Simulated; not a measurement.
**SnTe: computed property card**

SnTe:
```cif
data_Sn4Te4
_chemical_formula_sum 'Sn4 Te4'
_space_group_name_H-M_alt 'Fm-3m'
_space_group_IT_number 225
_space_group_name_Hall '-F 4 2 3'
_cell_length_a 6.37577
_cell_length_b 6.37577
_cell_length_c 6.37577
_cell_angle_alpha 90.000
_cell_angle_beta 90.000
_cell_angle_gamma 90.000
loop_
_atom_site_label
_atom_site_type_symbol
_atom_site_symmetry_multiplicity
_atom_site_Wyckoff_symbol
_atom_site_fract_x
_atom_site_fract_y
_atom_site_fract_z
_atom_site_occupancy
Sn1 Sn 4 a 0.00000 0.00000 0.00000 1
Te1 Te 4 b 0.50000 0.50000 0.50000 1
```
(The calculation used a cell of 2 atoms; values per cell refer to that cell.)

Space group Fm-3m (No. 225), rock salt; conventional cell a = 6.376 Å, b = 6.376 Å, c = 6.376 Å, α = 90.00°, β = 90.00°, γ = 90.00°.

Method: r²SCAN in a plane-wave PAW code. The cell and atoms are relaxed at this level. Other levels are named where they apply.

**Cell and energy**

```json
{
 "volume_per_atom": "32.40 Å³",
 "density": "6.31 g/cm³",
 "Formation energy from the elements (no fitted shifts)": "-0.26 eV/atom"
}
```

**Electronic structure**

```json
{
 "band_gap": "0.14 eV (direct)",
 "valence_band_maximum": "at L",
 "conduction_band_minimum": "at L (4 equivalent valleys)",
 "electron_effective_mass": "0.065, 0.12, 0.12 mₑ (principal values)",
 "hole_effective_mass": "0.018, 0.018, 0.068 mₑ (principal values)",
 "HSE06 gap on the r²SCAN cell": "0.25 eV",
 "Gap with spin–orbit coupling": "0.09 eV",
 "Z2 indices of the occupied bands with spin–orbit coupling": "0;(000)"
}
```

**Mechanics**

```json
{
  "Bulk modulus (Birch–Murnaghan fit)": "43.8 GPa",
  "Pressure derivative B′": "4.1",
  "Elastic constants (relaxed ions, GPa)": "C11 = 126, C12 = 3.7, C44 = 18.4",
  "mechanical_stability": "stable (all eigenvalues of C positive)",
  "hill_bulk_and_shear_moduli": "44.5 and 30.5 GPa",
  "Young's modulus": "74.5 GPa",
  "Poisson's ratio": "0.22",
  "debye_temperature_from_the_elastic_constants": "227 K"
}
```

**Phonons**

```json
{
 "zone_centre_stability": "unstable, softest mode 63i cm⁻¹"
}
```

**Charges**

```json
{
 "bader_charges": "Sn +0.70, Te -0.70 e"
}
```

Measured values beside these (the calculation is for a static lattice, so differences also hold thermal and zero-point effects unless the basis says static lattice):

| quantity | measured | r²SCAN | basis and source |
|---|---|---|---|
| gap (eV) | 0.30 | 0.14 (0.09 with spin–orbit coupling); HSE06 0.25 | bulk gap, ARPES or transport; rounded; 0 K or low temperature; 4 K; as given in Yoichi Ando, Journal of the Physical Society of Japan (2013), arXiv:1304.5693 |
| a (Å) | 6.316 | 6.376 | room temperature; as given in Ayanesh Maiti, Ankita Singh, Kartik K. Iyer et al., Applied Physics Letters (2022), arXiv:2109.01420 |
| B₀ (GPa) | 37.8 | 43.8 | temperature not stated; as given in Cormac Toher, Corey Oses, Jose J. Plata et al., Physical Review Materials (2017), arXiv:1611.05714 |
| K_Hill (GPa) | 37.8 | 44.5 | temperature not stated; as given in Cormac Toher, Corey Oses, Jose J. Plata et al., Physical Review Materials (2017), arXiv:1611.05714 |
| G_Hill (GPa) | 20.8 | 30.5 | temperature not stated; as given in Cormac Toher, Corey Oses, Jose J. Plata et al., Physical Review Materials (2017), arXiv:1611.05714 |
| C11 (GPa) | 109 | 126 | temperature not stated; as given in arXiv:1811.08464 |
| C12 (GPa) | 2.1 | 3.7 | temperature not stated; as given in arXiv:1811.08464 |
| C44 (GPa) | 9.7 | 18.4 | temperature not stated; as given in arXiv:1811.08464 |
| ΔH_f (eV/atom) | -0.31 | -0.26 | room temperature; 298 K; as given in Amanda Wang, Ryan Kingsbury, Matthew McDermott et al., Scientific Reports (2021), doi:10.1038/s41598-021-94550-5 |

The r²SCAN relaxation kept the symmetry of its start. The references are the lowest solids computed at this level, not always the standard phases. Spin–orbit coupling is left out wherever it is not named.

Potentials: the earlier of the program's two PAW sets. The files were generated under PBE; for other functionals the program regenerates the frozen cores, and for LDA and PBEsol the local potential too.
